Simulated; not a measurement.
Task: ZrB₂ in space group P6/mmm (No. 191; Zr on 1a, B on 2d) is relaxed with DFT-PBEsol with PAW potentials. What lattice parameters of the conventional cell result?

Result: a = 3.155 Å, c = 3.507 Å.

Task: Is it a metal or does it have a gap at this level?

Result: No gap at this level.

Measured, for comparison: a (Å) 3.170 [room temperature; as given in Yanhui Zhang, Alessandro Lunghi, Stefano Sanvito, Acta Materialia (2020), arXiv:1911.03307] against 3.155; c (Å) 3.532 [room temperature; as given in Yanhui Zhang, Alessandro Lunghi, Stefano Sanvito, Acta Materialia (2020), arXiv:1911.03307] against 3.507. The calculation is for a static lattice.

The cell was relaxed with PBEsol under the symmetry of its start; of distortions, only those at the zone centre were tested. The run is not spin-polarised. Scalar-relativistic: spin–orbit coupling is off unless named, which matters more the heavier the elements.

Potentials: the later of the program's two PAW sets.
